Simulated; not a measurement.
# BeF (doublet): PBE, BLYP, r2SCAN, B97M-V, PBE0, B3LYP, wB97M-V, B2PLYP over vertical spin and charge gaps, def2-QZVPP

How well do these functionals follow the top wave-function level for BeF (doublet) over vertical spin and charge gaps?

Program: an electronic-structure code, Gaussian basis. Level of theory: def2-QZVPP, all electrons in the functionals, frozen cores in the correlation of double hybrids and RPA. These are calculated values, not measurements.

To be run: PBE, BLYP, r2SCAN, B97M-V, PBE0, B3LYP, wB97M-V, B2PLYP, at charge 0, doublet; charge 0, quartet; charge 1, singlet; charge 1, triplet.

2 further runs of the same task are left out: 2 set aside as unsound or not needed.

### Step 1. The system

The geometry is a PBE0/def2-TZVP stationary point (not a proven minimum).

2 atoms, charge 0, spin multiplicity 2.

Atoms are counted from 1 here; the program's logs count them from 0.

Bond lengths: F1–Be2 1.370 Å.

No dispersion term is added; B97M-V, wB97M-V hold VV10 nonlocal correlation. B3LYP takes the VWN-RPA correlation.

The geometry shown and the zero of energy belong to the point charge 0, doublet. The yardstick, UCCSD(T), and other wave-function levels (R restricted, U unrestricted, valence and pair active spaces) come from earlier runs.

### Step 2. PBE, charge 0, doublet

in.yaml reads:

```yaml
crystal:
  periodic: [false, false, false]
  atoms:
    - {symbol: F, position_ang: [0.000000, 0.000000, 0.000000]}
    - {symbol: Be, position_ang: [0.000000, 0.000000, 1.370100]}
basis:
  gaussian: {orbitals: "def2-QZVPP.json"}
magnetization: {spin_polarized: true, initial_magnetization: 1}
hamiltonian: {xc: {name: PBE}}
output: {orbitals: {seedname: orbitals}}
```

Command:

```bash
dft run in.yaml --threads 1 --pin off --events-out ev --progress --plain --max-ram 2393MiB
```

Standard output:

```text
Functional definition: PBE
  name "PBE"
  cite "Perdew, Burke & Ernzerhof, Phys. Rev. Lett. 77, 3865 (1996) doi:10.1103/PhysRevLett.77.3865"
  parent pbe
  parameter kappa = 0.804
  parameter beta = 0.06672455060314922
  exchange = pbe_x(kappa = kappa, mu = beta*pi^2/3)
  correlation = pbe_c(beta = beta)
351 factors; their error is unknown
mean field evaluation 1: about -3114.1566 eV, gradient 3.0e1 eV
mean field evaluation 2: about -3088.3551 eV, gradient 9.5e1 eV
mean field evaluation 4: about -3116.7416 eV, gradient 1.5e0 eV
mean field evaluation 8: about -3116.7462 eV, gradient 2.9e-3 eV
mean field -3116.74624098 eV, -114.5383117494 hartree, gradient 9.9e-6 eV, S^2 0.751118; 0 other end points of the search recorded, 0 dependent functions left out
reference -3116.74628057 eV, -114.5383132045 hartree; 7, 6 occupied and 86, 87 virtual orbitals, 351 factors
Total energy: -3116.74628057 eV, -114.5383132045 hartree
```

Wall time 0.84 s (1 thread of Arm Neoverse V2, shared host).

From the report: ⟨S²⟩ of the determinant 0.751 (pure doublet: 0.75).

### Step 3. PBE, charge 0, quartet

in.yaml: that of step 2 with these lines changed.

```diff
@@ -7,3 +7,3 @@
   gaussian: {orbitals: "def2-QZVPP.json"}
-magnetization: {spin_polarized: true, initial_magnetization: 1}
+magnetization: {spin_polarized: true, initial_magnetization: 3}
 hamiltonian: {xc: {name: PBE}}
```

The command is unchanged.

Standard output (excerpt; [...] marks lines left out):

```text
Functional definition: PBE
  name "PBE"
  cite "Perdew, Burke & Ernzerhof, Phys. Rev. Lett. 77, 3865 (1996) doi:10.1103/PhysRevLett.77.3865"
  parent pbe
[...]
351 factors; their error is unknown
[...]
mean field -3106.75056223 eV, -114.1709773308 hartree, gradient 2.3e-6 eV, S^2 3.751333; 7 other end points of the search recorded, 0 dependent functions left out
reference -3106.75060218 eV, -114.1709787989 hartree; 8, 5 occupied and 85, 88 virtual orbitals, 351 factors
Total energy: -3106.75060218 eV, -114.1709787989 hartree
```

Run time: 4.7 s. Hardware: 1 thread of Arm Neoverse V2, shared host.

From the report: ⟨S²⟩ of the determinant 3.751 (pure quartet: 3.75).

From charge 0, doublet: +9.996 eV.

### Step 4. PBE, charge 1, singlet

in.yaml: that of step 3 with these lines changed.

```diff
@@ -7,3 +7,3 @@
   gaussian: {orbitals: "def2-QZVPP.json"}
-magnetization: {spin_polarized: true, initial_magnetization: 3}
+total_charge: 1
 hamiltonian: {xc: {name: PBE}}
```

Launched as before.

Standard output (excerpt; [...] marks lines left out):

```text
Functional definition: PBE
  name "PBE"
  cite "Perdew, Burke & Ernzerhof, Phys. Rev. Lett. 77, 3865 (1996) doi:10.1103/PhysRevLett.77.3865"
  parent pbe
[...]
351 factors; their error is unknown
[...]
mean field -3107.60749868 eV, -114.2024691646 hartree, gradient 1.9e-5 eV, S^2 0.000000; 0 other end points of the search recorded, 0 dependent functions left out
reference -3107.60752501 eV, -114.2024701319 hartree; 6, 6 occupied and 87, 87 virtual orbitals, 351 factors
Total energy: -3107.60752501 eV, -114.2024701319 hartree
```

Wall time 0.45 s (1 thread of Arm Neoverse V2, shared host).

From charge 0, doublet: +9.139 eV.

### Step 5. PBE, charge 1, triplet

in.yaml: that of step 4 with these lines changed.

```diff
@@ -8,2 +8,3 @@
 total_charge: 1
+magnetization: {spin_polarized: true, initial_magnetization: 2}
 hamiltonian: {xc: {name: PBE}}
```

Launched as before.

Standard output (excerpt; [...] marks lines left out):

```text
Functional definition: PBE
  name "PBE"
  cite "Perdew, Burke & Ernzerhof, Phys. Rev. Lett. 77, 3865 (1996) doi:10.1103/PhysRevLett.77.3865"
  parent pbe
[...]
351 factors; their error is unknown
[...]
mean field -3100.92664840 eV, -113.9569524451 hartree, gradient 5.0e-5 eV, S^2 2.001201; 3 other end points of the search recorded, 0 dependent functions left out
reference -3100.92669178 eV, -113.9569540394 hartree; 7, 5 occupied and 86, 88 virtual orbitals, 351 factors
Total energy: -3100.92669178 eV, -113.9569540394 hartree
```

Run time: 1.4 s. Hardware: 1 thread of Arm Neoverse V2, shared host.

From the report: ⟨S²⟩ of the determinant 2.001 (pure triplet: 2.00).

From charge 0, doublet: +15.820 eV.

### Step 6. BLYP, charge 0, doublet

in.yaml reads:

```yaml
crystal:
  periodic: [false, false, false]
  atoms:
    - {symbol: F, position_ang: [0.000000, 0.000000, 0.000000]}
    - {symbol: Be, position_ang: [0.000000, 0.000000, 1.370100]}
basis:
  gaussian: {orbitals: "def2-QZVPP.json"}
magnetization: {spin_polarized: true, initial_magnetization: 1}
hamiltonian: {xc: {name: BLYP}}
```

Launched as before.

Standard output (excerpt; [...] marks lines left out):

```text
Functional definition: BLYP
  name "BLYP"
  cite "Becke, Phys. Rev. A 38, 3098 (1988) doi:10.1103/PhysRevA.38.3098"
  cite "Lee, Yang & Parr, Phys. Rev. B 37, 785 (1988) doi:10.1103/PhysRevB.37.785"
[...]
351 factors; their error is unknown
[...]
mean field -3120.00888585 eV, -114.6582117369 hartree, gradient 1.1e-5 eV, S^2 0.750587; 0 other end points of the search recorded, 0 dependent functions left out
reference -3120.00913054 eV, -114.6582207293 hartree; 7, 6 occupied and 86, 87 virtual orbitals, 351 factors
Total energy: -3120.00913054 eV, -114.6582207293 hartree
```

It took 1.1 s on 1 thread of Arm Neoverse V2, shared host.

From the report: ⟨S²⟩ of the determinant 0.751 (pure doublet: 0.75).

### Step 7. BLYP, charge 0, quartet

in.yaml: that of step 6 with these lines changed.

```diff
@@ -7,3 +7,3 @@
   gaussian: {orbitals: "def2-QZVPP.json"}
-magnetization: {spin_polarized: true, initial_magnetization: 1}
+magnetization: {spin_polarized: true, initial_magnetization: 3}
 hamiltonian: {xc: {name: BLYP}}
```

The command is unchanged.

Standard output (excerpt; [...] marks lines left out):

```text
Functional definition: BLYP
  name "BLYP"
  cite "Becke, Phys. Rev. A 38, 3098 (1988) doi:10.1103/PhysRevA.38.3098"
  cite "Lee, Yang & Parr, Phys. Rev. B 37, 785 (1988) doi:10.1103/PhysRevB.37.785"
[...]
351 factors; their error is unknown
[...]
mean field -3109.85386181 eV, -114.2850214870 hartree, gradient 7.3e-6 eV, S^2 3.751402; 7 other end points of the search recorded, 0 dependent functions left out
reference -3109.85411431 eV, -114.2850307662 hartree; 8, 5 occupied and 85, 88 virtual orbitals, 351 factors
Total energy: -3109.85411431 eV, -114.2850307662 hartree
```

Wall time 4.9 s (1 thread of Arm Neoverse V2, shared host).

From the report: ⟨S²⟩ of the determinant 3.751 (pure quartet: 3.75).

From charge 0, doublet: +10.155 eV.

### Step 8. BLYP, charge 1, singlet

in.yaml: that of step 7 with these lines changed.

```diff
@@ -7,3 +7,3 @@
   gaussian: {orbitals: "def2-QZVPP.json"}
-magnetization: {spin_polarized: true, initial_magnetization: 3}
+total_charge: 1
 hamiltonian: {xc: {name: BLYP}}
```

The command is unchanged.

Standard output (excerpt; [...] marks lines left out):

```text
Functional definition: BLYP
  name "BLYP"
  cite "Becke, Phys. Rev. A 38, 3098 (1988) doi:10.1103/PhysRevA.38.3098"
  cite "Lee, Yang & Parr, Phys. Rev. B 37, 785 (1988) doi:10.1103/PhysRevB.37.785"
[...]
351 factors; their error is unknown
[...]
mean field -3110.93368001 eV, -114.3247040736 hartree, gradient 2.7e-5 eV, S^2 0.000000; 0 other end points of the search recorded, 0 dependent functions left out
reference -3110.93388395 eV, -114.3247115686 hartree; 6, 6 occupied and 87, 87 virtual orbitals, 351 factors
Total energy: -3110.93388395 eV, -114.3247115686 hartree
```

It took 0.51 s on 1 thread of Arm Neoverse V2, shared host.

From charge 0, doublet: +9.075 eV.

### Step 9. BLYP, charge 1, triplet

in.yaml: that of step 8 with these lines changed.

```diff
@@ -8,2 +8,3 @@
 total_charge: 1
+magnetization: {spin_polarized: true, initial_magnetization: 2}
 hamiltonian: {xc: {name: BLYP}}
```

Same command.

Standard output (excerpt; [...] marks lines left out):

```text
Functional definition: BLYP
  name "BLYP"
  cite "Becke, Phys. Rev. A 38, 3098 (1988) doi:10.1103/PhysRevA.38.3098"
  cite "Lee, Yang & Parr, Phys. Rev. B 37, 785 (1988) doi:10.1103/PhysRevB.37.785"
[...]
351 factors; their error is unknown
[...]
mean field -3104.24439694 eV, -114.0788774551 hartree, gradient 5.6e-5 eV, S^2 2.001234; 3 other end points of the search recorded, 0 dependent functions left out
reference -3104.24464993 eV, -114.0788867522 hartree; 7, 5 occupied and 86, 88 virtual orbitals, 351 factors
Total energy: -3104.24464993 eV, -114.0788867522 hartree
```

Wall time 1.5 s (1 thread of Arm Neoverse V2, shared host).

From the report: ⟨S²⟩ of the determinant 2.001 (pure triplet: 2.00).

From charge 0, doublet: +15.764 eV.

### Step 10. r2SCAN, charge 0, doublet

in.yaml reads:

```yaml
crystal:
  periodic: [false, false, false]
  atoms:
    - {symbol: F, position_ang: [0.000000, 0.000000, 0.000000]}
    - {symbol: Be, position_ang: [0.000000, 0.000000, 1.370100]}
basis:
  gaussian: {orbitals: "def2-QZVPP.json"}
magnetization: {spin_polarized: true, initial_magnetization: 1}
hamiltonian: {xc: {name: r2SCAN}}
```

Launched as before.

Standard output (excerpt; [...] marks lines left out):

```text
Functional definition: r2SCAN
  name "r2SCAN"
  cite "Furness, Kaplan, Ning, Perdew & Sun, J. Phys. Chem. Lett. 11, 8208 (2020) doi:10.1021/acs.jpclett.0c02405"
  cite "Furness, Kaplan, Ning, Perdew & Sun, J. Phys. Chem. Lett. 11, 9248 (2020) doi:10.1021/acs.jpclett.0c03077"
  parent r2scan
[...]
351 factors; their error is unknown
[...]
mean field -3118.81054067 eV, -114.6141733641 hartree, gradient 5.2e-5 eV, S^2 0.751536; 0 other end points of the search recorded, 0 dependent functions left out
reference -3118.81055763 eV, -114.6141739872 hartree; 7, 6 occupied and 86, 87 virtual orbitals, 351 factors
Total energy: -3118.81055763 eV, -114.6141739872 hartree
```

Run time: 1.8 s. Hardware: 1 thread of Arm Neoverse V2, shared host.

From the report: ⟨S²⟩ of the determinant 0.752 (pure doublet: 0.75).

### Step 11. r2SCAN, charge 0, quartet

in.yaml: that of step 10 with these lines changed.

```diff
@@ -7,3 +7,3 @@
   gaussian: {orbitals: "def2-QZVPP.json"}
-magnetization: {spin_polarized: true, initial_magnetization: 1}
+magnetization: {spin_polarized: true, initial_magnetization: 3}
 hamiltonian: {xc: {name: r2SCAN}}
```

Same command.

Standard output (excerpt; [...] marks lines left out):

```text
Functional definition: r2SCAN
  name "r2SCAN"
  cite "Furness, Kaplan, Ning, Perdew & Sun, J. Phys. Chem. Lett. 11, 8208 (2020) doi:10.1021/acs.jpclett.0c02405"
  cite "Furness, Kaplan, Ning, Perdew & Sun, J. Phys. Chem. Lett. 11, 9248 (2020) doi:10.1021/acs.jpclett.0c03077"
  parent r2scan
[...]
351 factors; their error is unknown
[...]
mean field -3109.03519433 eV, -114.2549360117 hartree, gradient 6.7e-6 eV, S^2 3.752592; 6 other end points of the search recorded, 0 dependent functions left out
reference -3109.03521186 eV, -114.2549366561 hartree; 8, 5 occupied and 85, 88 virtual orbitals, 351 factors
Total energy: -3109.03521186 eV, -114.2549366561 hartree
```

It took 12 s on 1 thread of Arm Neoverse V2, shared host.

From the report: ⟨S²⟩ of the determinant 3.753 (pure quartet: 3.75).

From charge 0, doublet: +9.775 eV.

### Step 12. r2SCAN, charge 1, singlet

in.yaml: that of step 11 with these lines changed.

```diff
@@ -7,3 +7,3 @@
   gaussian: {orbitals: "def2-QZVPP.json"}
-magnetization: {spin_polarized: true, initial_magnetization: 3}
+total_charge: 1
 hamiltonian: {xc: {name: r2SCAN}}
```

Same command.

Standard output (excerpt; [...] marks lines left out):

```text
Functional definition: r2SCAN
  name "r2SCAN"
  cite "Furness, Kaplan, Ning, Perdew & Sun, J. Phys. Chem. Lett. 11, 8208 (2020) doi:10.1021/acs.jpclett.0c02405"
  cite "Furness, Kaplan, Ning, Perdew & Sun, J. Phys. Chem. Lett. 11, 9248 (2020) doi:10.1021/acs.jpclett.0c03077"
  parent r2scan
[...]
351 factors; their error is unknown
[...]
mean field -3109.67730857 eV, -114.2785332750 hartree, gradient 2.5e-6 eV, S^2 0.000000; 0 other end points of the search recorded, 0 dependent functions left out
reference -3109.67731488 eV, -114.2785335068 hartree; 6, 6 occupied and 87, 87 virtual orbitals, 351 factors
Total energy: -3109.67731488 eV, -114.2785335068 hartree
```

Run time: 1.1 s. Hardware: 1 thread of Arm Neoverse V2, shared host.

From charge 0, doublet: +9.133 eV.

### Step 13. r2SCAN, charge 1, triplet

in.yaml: that of step 12 with these lines changed.

```diff
@@ -8,2 +8,3 @@
 total_charge: 1
+magnetization: {spin_polarized: true, initial_magnetization: 2}
 hamiltonian: {xc: {name: r2SCAN}}
```

The command is unchanged.

Standard output (excerpt; [...] marks lines left out):

```text
Functional definition: r2SCAN
  name "r2SCAN"
  cite "Furness, Kaplan, Ning, Perdew & Sun, J. Phys. Chem. Lett. 11, 8208 (2020) doi:10.1021/acs.jpclett.0c02405"
  cite "Furness, Kaplan, Ning, Perdew & Sun, J. Phys. Chem. Lett. 11, 9248 (2020) doi:10.1021/acs.jpclett.0c03077"
  parent r2scan
[...]
351 factors; their error is unknown
[...]
mean field -3103.22509841 eV, -114.0414189250 hartree, gradient 4.2e-5 eV, S^2 2.002333; 1 other end points of the search recorded, 0 dependent functions left out
reference -3103.22511310 eV, -114.0414194649 hartree; 7, 5 occupied and 86, 88 virtual orbitals, 351 factors
Total energy: -3103.22511310 eV, -114.0414194649 hartree
```

Wall time 2.1 s (1 thread of Arm Neoverse V2, shared host).

From the report: ⟨S²⟩ of the determinant 2.002 (pure triplet: 2.00).

From charge 0, doublet: +15.585 eV.

(Continued in part 2 of 3.)
